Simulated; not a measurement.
# CH2N (doublet): wB97M-V, B2PLYP over a scan of the distance N1–C2, cc-pVDZ, part 2 of 3

Gaussian basis; cc-pVDZ, all electrons in the functionals, frozen cores in the correlation of double hybrids and RPA.

### 8 wB97M-V, 1.978 Å

Contents of in.yaml:

```yaml
crystal:
  periodic: [false, false, false]
  atoms:
    - {symbol: N, position_ang: [0.000000, 0.000000, 1.030901]}
    - {symbol: C, position_ang: [0.000000, 0.000000, -0.947099]}
    - {symbol: H, position_ang: [0.000000, -0.937350, -1.520028]}
    - {symbol: H, position_ang: [0.000000, 0.937349, -1.520028]}
basis:
  gaussian: {orbitals: cc-pVDZ}
magnetization: {spin_polarized: true, initial_magnetization: 1}
hamiltonian: {xc: {name: wB97M-V}}
output: {orbitals: {seedname: orbitals}}
```

On the command line:

```console
$ dft run in.yaml --threads 1 --pin off --events-out ev --progress --plain --max-ram 2393MiB
```

Log (excerpt; [...] marks lines left out):

```text
Functional definition: wB97M-V
  name "wB97M-V"
  cite "Mardirossian & Head-Gordon, J. Chem. Phys. 144, 214110 (2016) doi:10.1063/1.4952647"
  cite "Becke, J. Chem. Phys. 107, 8554 (1997) doi:10.1063/1.475007"
  cite "Vydrov & Van Voorhis, J. Chem. Phys. 133, 244103 (2010) doi:10.1063/1.3521275"
  # Of w^i u^j: cxij and so on, Table III.
[...]
  gx(w, u) = 1 - cx + cx01*u + cx10*w
[...]
355 factors; integrals over basis functions are off by at most 1.3e-3 eV
109 factors; integrals over basis functions are off by at most 1.1e-5 eV
[...]
mean field -2551.41328987 eV, -93.7627089927 hartree, gradient 5.4e-5 eV, S^2 1.729232; 1 other end points of the search recorded, 0 dependent functions left out
reference -2551.41331212 eV, -93.7627098103 hartree; 8, 7 occupied and 30, 31 virtual orbitals, 355 factors
Total energy: -2551.41331212 eV, -93.7627098103 hartree
```

It took 2 s on 1 thread of Intel Xeon 6975P-C, shared host.

From the report: ⟨S²⟩ of the determinant 1.729 (pure doublet: 0.75). The determinant is far from a pure spin state, so its energy mixes those of several spin states (harmless only where they are near-degenerate, as at dissociation).

From 1.237 Å: +473.8 kJ/mol.

### 9 wB97M-V, 2.231 Å

Contents of in.yaml:

```yaml
crystal:
  periodic: [false, false, false]
  atoms:
    - {symbol: N, position_ang: [0.000000, 0.000000, 1.157491]}
    - {symbol: C, position_ang: [0.000000, 0.000000, -1.073509]}
    - {symbol: H, position_ang: [0.000000, -0.937350, -1.646438]}
    - {symbol: H, position_ang: [0.000000, 0.937349, -1.646439]}
basis:
  gaussian: {orbitals: cc-pVDZ}
magnetization: {spin_polarized: true, initial_magnetization: 1}
hamiltonian: {xc: {name: wB97M-V}}
output: {orbitals: {seedname: orbitals}}
```

Launched as before.

Log (excerpt; [...] marks lines left out):

```text
Functional definition: wB97M-V
  name "wB97M-V"
  cite "Mardirossian & Head-Gordon, J. Chem. Phys. 144, 214110 (2016) doi:10.1063/1.4952647"
  cite "Becke, J. Chem. Phys. 107, 8554 (1997) doi:10.1063/1.475007"
  cite "Vydrov & Van Voorhis, J. Chem. Phys. 133, 244103 (2010) doi:10.1063/1.3521275"
  # Of w^i u^j: cxij and so on, Table III.
[...]
  gx(w, u) = 1 - cx + cx01*u + cx10*w
[...]
356 factors; integrals over basis functions are off by at most 1.4e-3 eV
109 factors; integrals over basis functions are off by at most 1.3e-5 eV
[...]
mean field -2550.45094897 eV, -93.7273436169 hartree, gradient 5.4e-5 eV, S^2 2.152777; 1 other end points of the search recorded, 0 dependent functions left out
reference -2550.45097166 eV, -93.7273444506 hartree; 8, 7 occupied and 30, 31 virtual orbitals, 356 factors
Total energy: -2550.45097166 eV, -93.7273444506 hartree
```

Wall time 2.6 s (1 thread of Intel Xeon 6975P-C, shared host).

From the report: ⟨S²⟩ of the determinant 2.153 (pure doublet: 0.75). The determinant is far from a pure spin state, so its energy mixes those of several spin states (harmless only where they are near-degenerate, as at dissociation).

From 1.237 Å: +566.6 kJ/mol.

### 10 wB97M-V, 2.672 Å

Contents of in.yaml:

```yaml
crystal:
  periodic: [false, false, false]
  atoms:
    - {symbol: N, position_ang: [0.000000, 0.000000, 1.378147]}
    - {symbol: C, position_ang: [0.000000, 0.000000, -1.293853]}
    - {symbol: H, position_ang: [0.000000, -0.937350, -1.866782]}
    - {symbol: H, position_ang: [0.000000, 0.937349, -1.866782]}
basis:
  gaussian: {orbitals: cc-pVDZ}
magnetization: {spin_polarized: true, initial_magnetization: 1}
hamiltonian: {xc: {name: wB97M-V}}
output: {orbitals: {seedname: orbitals}}
```

The command is unchanged.

Log (excerpt; [...] marks lines left out):

```text
Functional definition: wB97M-V
  name "wB97M-V"
  cite "Mardirossian & Head-Gordon, J. Chem. Phys. 144, 214110 (2016) doi:10.1063/1.4952647"
  cite "Becke, J. Chem. Phys. 107, 8554 (1997) doi:10.1063/1.475007"
  cite "Vydrov & Van Voorhis, J. Chem. Phys. 133, 244103 (2010) doi:10.1063/1.3521275"
  # Of w^i u^j: cxij and so on, Table III.
[...]
  gx(w, u) = 1 - cx + cx01*u + cx10*w
[...]
359 factors; integrals over basis functions are off by at most 6.2e-4 eV
109 factors; integrals over basis functions are off by at most 1.5e-5 eV
[...]
mean field -2549.82834932 eV, -93.7044635018 hartree, gradient 1.8e-5 eV, S^2 2.590639; 1 other end points of the search recorded, 0 dependent functions left out
reference -2549.82837273 eV, -93.7044643621 hartree; 8, 7 occupied and 30, 31 virtual orbitals, 359 factors
Total energy: -2549.82837273 eV, -93.7044643621 hartree
```

It took 2.1 s on 1 thread of Intel Xeon 6975P-C, shared host.

From the report: ⟨S²⟩ of the determinant 2.591 (pure doublet: 0.75). The determinant is far from a pure spin state, so its energy mixes those of several spin states (harmless only where they are near-degenerate, as at dissociation).

From 1.237 Å: +626.7 kJ/mol.

### 11 wB97M-V, 3.274 Å

Contents of in.yaml:

```yaml
crystal:
  periodic: [false, false, false]
  atoms:
    - {symbol: N, position_ang: [0.000000, 0.000000, 1.679360]}
    - {symbol: C, position_ang: [0.000000, 0.000000, -1.594640]}
    - {symbol: H, position_ang: [0.000000, -0.937350, -2.167569]}
    - {symbol: H, position_ang: [0.000000, 0.937349, -2.167569]}
basis:
  gaussian: {orbitals: cc-pVDZ}
magnetization: {spin_polarized: true, initial_magnetization: 1}
hamiltonian: {xc: {name: wB97M-V}}
output: {forces: true, orbitals: {seedname: orbitals}}
```

Launched as before.

Log:

```text
Functional definition: wB97M-V
  name "wB97M-V"
  cite "Mardirossian & Head-Gordon, J. Chem. Phys. 144, 214110 (2016) doi:10.1063/1.4952647"
  cite "Becke, J. Chem. Phys. 107, 8554 (1997) doi:10.1063/1.475007"
  cite "Vydrov & Van Voorhis, J. Chem. Phys. 133, 244103 (2010) doi:10.1063/1.3521275"
  # Of w^i u^j: cxij and so on, Table III.
  parameter omega = 0.3/bohr
  parameter cx = 0.15
  parameter cx01 = 1.007
  parameter cx10 = 0.259
  parameter css00 = 0.443
  parameter css04 = -1.437
  parameter css10 = -4.535
  parameter css20 = -3.390
  parameter css43 = 4.278
  parameter cos00 = 1.000
  parameter cos10 = 1.358
  parameter cos20 = 2.924
  parameter cos21 = -8.812
  parameter cos60 = -1.390
  parameter cos61 = 9.142
  parameter b = 6.0
  parameter c = 0.01
  gx(w, u) = 1 - cx + cx01*u + cx10*w
  gss(w, u) = css00 + css04*u^4 + css10*w + css20*w^2 + css43*w^4*u^3
  gos(w, u) = cos00 + cos10*w + (cos20 + cos21*u)*w^2 + (cos60 + cos61*u)*w^6
  exchange = spin_sum(e_x_unif_sr(omega)*gx(b97_w, b97_u_x)) + cx*exact_x_sr(omega) + exact_x_lr(omega)
  correlation = spin_sum(e_c_pw_mod_same_spin*gss(b97_w, b97_u_same))
      + integral(e_c_pw_mod_opposite_spin*gos(b97_w_opposite, b97_u_opposite)) + vv10(b, c)
359 factors; integrals over basis functions are off by at most 6.2e-4 eV
109 factors; integrals over basis functions are off by at most 1.7e-5 eV
mean field evaluation 1: about -2544.9872 eV, gradient 1.1e1 eV
mean field evaluation 2: about -2545.4604 eV, gradient 1.1e1 eV
mean field evaluation 4: about -2546.3711 eV, gradient 1.1e0 eV
mean field evaluation 8: about -2546.4287 eV, gradient 4.9e-2 eV
mean field evaluation 16: about -2546.4288 eV, gradient 2.5e-4 eV
mean field evaluation 32: about -2547.7550 eV, gradient 5.6e-3 eV
mean field evaluation 64: about -2549.6133 eV, gradient 8.1e-1 eV
mean field -2549.62494724 eV, -93.6969886133 hartree, gradient 2.9e-6 eV, S^2 2.729731; 3 other end points of the search recorded, 0 dependent functions left out
the calculation of the forces begins
reference -2549.62497197 eV, -93.6969895220 hartree; 8, 7 occupied and 30, 31 virtual orbitals, 359 factors
Total energy: -2549.62497197 eV, -93.6969895220 hartree
Atom 0 at     0.000000     0.000000     1.679360 Å, force    -0.000000    -0.000000    -0.153663 eV/Å
Atom 1 at     0.000000     0.000000    -1.594640 Å, force    -0.000000     0.000000    -1.261791 eV/Å
Atom 2 at     0.000000    -0.937350    -2.167569 Å, force     0.000000    -0.334318     0.707727 eV/Å
Atom 3 at     0.000000     0.937349    -2.167569 Å, force     0.000000     0.334318     0.707727 eV/Å
Dipole moment:    -0.000000    -0.000000    -0.147127 e Å
```

Wall time 10 s (1 thread of Intel Xeon 6975P-C, shared host).

From the report: ⟨S²⟩ of the determinant 2.730 (pure doublet: 0.75). The determinant is far from a pure spin state, so its energy mixes those of several spin states (harmless only where they are near-degenerate, as at dissociation).

From 1.237 Å: +646.3 kJ/mol.

### 12 wB97M-V, 4.247 Å

Contents of in.yaml:

```yaml
crystal:
  periodic: [false, false, false]
  atoms:
    - {symbol: N, position_ang: [0.000000, 0.000000, 2.166205]}
    - {symbol: C, position_ang: [0.000000, 0.000000, -2.080795]}
    - {symbol: H, position_ang: [0.000000, -0.937350, -2.653724]}
    - {symbol: H, position_ang: [0.000000, 0.937349, -2.653724]}
basis:
  gaussian: {orbitals: cc-pVDZ}
magnetization: {spin_polarized: true, initial_magnetization: 1}
hamiltonian: {xc: {name: wB97M-V}}
output: {orbitals: {seedname: orbitals}}
```

Launched as before.

Log (excerpt; [...] marks lines left out):

```text
Functional definition: wB97M-V
  name "wB97M-V"
  cite "Mardirossian & Head-Gordon, J. Chem. Phys. 144, 214110 (2016) doi:10.1063/1.4952647"
  cite "Becke, J. Chem. Phys. 107, 8554 (1997) doi:10.1063/1.475007"
  cite "Vydrov & Van Voorhis, J. Chem. Phys. 133, 244103 (2010) doi:10.1063/1.3521275"
  # Of w^i u^j: cxij and so on, Table III.
[...]
  gx(w, u) = 1 - cx + cx01*u + cx10*w
[...]
357 factors; integrals over basis functions are off by at most 6.3e-4 eV
109 factors; integrals over basis functions are off by at most 1.8e-5 eV
[...]
mean field -2549.56049454 eV, -93.6946200201 hartree, gradient 6.8e-6 eV, S^2 2.755082; 1 other end points of the search recorded, 0 dependent functions left out
reference -2549.56052061 eV, -93.6946209783 hartree; 8, 7 occupied and 30, 31 virtual orbitals, 357 factors
Total energy: -2549.56052061 eV, -93.6946209783 hartree
```

Wall time 14 s (1 thread of Intel Xeon 6975P-C, shared host).

From the report: ⟨S²⟩ of the determinant 2.755 (pure doublet: 0.75). The determinant is far from a pure spin state, so its energy mixes those of several spin states (harmless only where they are near-degenerate, as at dissociation).

From 1.237 Å: +652.6 kJ/mol.

### 13 B2PLYP, 0.983 Å

Contents of in.yaml:

```yaml
crystal:
  periodic: [false, false, false]
  atoms:
    - {symbol: N, position_ang: [0.000000, 0.000000, 0.533048]}
    - {symbol: C, position_ang: [0.000000, 0.000000, -0.449952]}
    - {symbol: H, position_ang: [0.000000, -0.937350, -1.022881]}
    - {symbol: H, position_ang: [0.000000, 0.937349, -1.022881]}
basis:
  gaussian: {orbitals: cc-pVDZ}
magnetization: {spin_polarized: true, initial_magnetization: 1}
hamiltonian: {xc: {name: B2PLYP}}
correlation: {electrons: outside_noble_gas}
```

Same command.

Log (excerpt; [...] marks lines left out):

```text
Functional definition: B2PLYP
  name "B2PLYP"
  cite "Grimme, J. Chem. Phys. 124, 034108 (2006) doi:10.1063/1.2148954"
  cite "Becke, Phys. Rev. A 38, 3098 (1988) doi:10.1103/PhysRevA.38.3098"
  cite "Lee, Yang & Parr, Phys. Rev. B 37, 785 (1988) doi:10.1103/PhysRevB.37.785"
[...]
353 factors; integrals over basis functions are off by at most 8.5e-4 eV
[...]
mean field -2547.69848494 eV, -93.6261924295 hartree, gradient 2.9e-6 eV, S^2 0.762260; 0 other end points of the search recorded, 0 dependent functions left out
2 core orbitals not correlated: weight in the atoms' cores, before any rotation towards them, 1.000 or more for the frozen orbitals, at most 0.000 for the correlated occupied ones
reference -2547.69857089 eV, -93.6261955879 hartree; 6, 5 occupied and 30, 31 virtual orbitals, 353 factors
second order -8.20603175 eV of doubles, -0.00000000 eV of singles
Total energy: -2549.91419946 eV, -93.7076184362 hartree
```

It took 0.51 s on 1 thread of Intel Xeon 6975P-C, shared host.

From the report: ⟨S²⟩ of the determinant 0.762 (pure doublet: 0.75).

### 14 B2PLYP, 1.101 Å

Contents of in.yaml:

```yaml
crystal:
  periodic: [false, false, false]
  atoms:
    - {symbol: N, position_ang: [0.000000, 0.000000, 0.592090]}
    - {symbol: C, position_ang: [0.000000, 0.000000, -0.508910]}
    - {symbol: H, position_ang: [0.000000, -0.937350, -1.081839]}
    - {symbol: H, position_ang: [0.000000, 0.937349, -1.081839]}
basis:
  gaussian: {orbitals: cc-pVDZ}
magnetization: {spin_polarized: true, initial_magnetization: 1}
hamiltonian: {xc: {name: B2PLYP}}
correlation: {electrons: outside_noble_gas}
```

The command is unchanged.

Log (excerpt; [...] marks lines left out):

```text
Functional definition: B2PLYP
  name "B2PLYP"
  cite "Grimme, J. Chem. Phys. 124, 034108 (2006) doi:10.1063/1.2148954"
  cite "Becke, Phys. Rev. A 38, 3098 (1988) doi:10.1103/PhysRevA.38.3098"
  cite "Lee, Yang & Parr, Phys. Rev. B 37, 785 (1988) doi:10.1103/PhysRevB.37.785"
[...]
353 factors; integrals over basis functions are off by at most 1.1e-3 eV
[...]
mean field -2551.38479443 eV, -93.7616618047 hartree, gradient 3.0e-6 eV, S^2 0.763572; 0 other end points of the search recorded, 0 dependent functions left out
2 core orbitals not correlated: weight in the atoms' cores, before any rotation towards them, 1.000 or more for the frozen orbitals, at most 0.000 for the correlated occupied ones
reference -2551.38487927 eV, -93.7616649223 hartree; 6, 5 occupied and 30, 31 virtual orbitals, 353 factors
second order -8.46753036 eV of doubles, -0.00000000 eV of singles
Total energy: -2553.67111246 eV, -93.8456824426 hartree
```

It took 0.51 s on 1 thread of Intel Xeon 6975P-C, shared host.

From the report: ⟨S²⟩ of the determinant 0.764 (pure doublet: 0.75).

### 15 B2PLYP, 1.237 Å

Contents of in.yaml:

```yaml
crystal:
  periodic: [false, false, false]
  atoms:
    - {symbol: N, position_ang: [0.000000, 0.000000, 0.660040]}
    - {symbol: C, position_ang: [0.000000, 0.000000, -0.576764]}
    - {symbol: H, position_ang: [0.000000, -0.937350, -1.149693]}
    - {symbol: H, position_ang: [0.000000, 0.937349, -1.149693]}
basis:
  gaussian: {orbitals: cc-pVDZ}
magnetization: {spin_polarized: true, initial_magnetization: 1}
hamiltonian: {xc: {name: B2PLYP}}
correlation: {electrons: outside_noble_gas}
```

The command is unchanged.

Log (excerpt; [...] marks lines left out):

```text
Functional definition: B2PLYP
  name "B2PLYP"
  cite "Grimme, J. Chem. Phys. 124, 034108 (2006) doi:10.1063/1.2148954"
  cite "Becke, Phys. Rev. A 38, 3098 (1988) doi:10.1103/PhysRevA.38.3098"
  cite "Lee, Yang & Parr, Phys. Rev. B 37, 785 (1988) doi:10.1103/PhysRevB.37.785"
[...]
353 factors; integrals over basis functions are off by at most 1.1e-3 eV
[...]
mean field -2552.45326490 eV, -93.8009273700 hartree, gradient 1.3e-6 eV, S^2 0.778360; 0 other end points of the search recorded, 0 dependent functions left out
2 core orbitals not correlated: weight in the atoms' cores, before any rotation towards them, 1.000 or more for the frozen orbitals, at most 0.000 for the correlated occupied ones
reference -2552.45335444 eV, -93.8009306605 hartree; 6, 5 occupied and 30, 31 virtual orbitals, 353 factors
second order -8.78468017 eV of doubles, -0.00000000 eV of singles
Total energy: -2554.82521808 eV, -93.8880950419 hartree
```

Run time: 0.51 s. Hardware: 1 thread of Intel Xeon 6975P-C, shared host.

From the report: ⟨S²⟩ of the determinant 0.778 (pure doublet: 0.75).

(Continued in part 3 of 3.)
